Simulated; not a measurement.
**Phonon frequency of some simple (sp) metals**

Method: r²SCAN (plane waves, PAW). References are measured values at room or unstated temperature, uncorrected, so that the deviations hold thermal and zero-point effects besides the level's error.

Values in cm⁻¹.

```
solid         reference  r²SCAN  deviation (%)
------------  ---------  ------  -------------
fcc Al (X T)       193†     222          +15.0
fcc Al (L T)       140†     161          +15.0
fcc Pb (X T)        30†      25          -16.7
fcc Al (L L)       323†     348           +7.7
fcc Pb (L T)        30†      29           -3.3
fcc Al (X L)       323†     345           +6.8
fcc Pb (X L)        62†      49            -21
fcc Pb (L L)        73†      64          -12.3
```

Over these 8 values the mean deviation is -1.1 %, the mean absolute deviation 12.2 % (median 13.7 %), and the worst case fcc Pb (X L) at -21 % (its reference is marked and can be at fault); the value is above the reference in 4 of 8 cases.

Spin–orbit coupling is left out, also for the solids with elements from indium on (fcc Pb); its size isn't shown.

† marks references with one source in our tables, § those from which another value on file, of any temperature, differs by over 15 %.

Differences are worked out from the printed values.

Each level is taken at its own relaxed cell. The program's density-functional and Hartree–Fock values are scalar-relativistic unless marked +SOC, with PAW data made under PBE.

Of the class's solids with a reference value and a result at some level, none was set aside. Values held back for tests aren't counted. Layered and molecular crystals are counted apart. The metals Ce to Yb are counted apart.

References as tabulated in Savrasov and Savrasov (1996), arXiv:cond-mat/9604124.
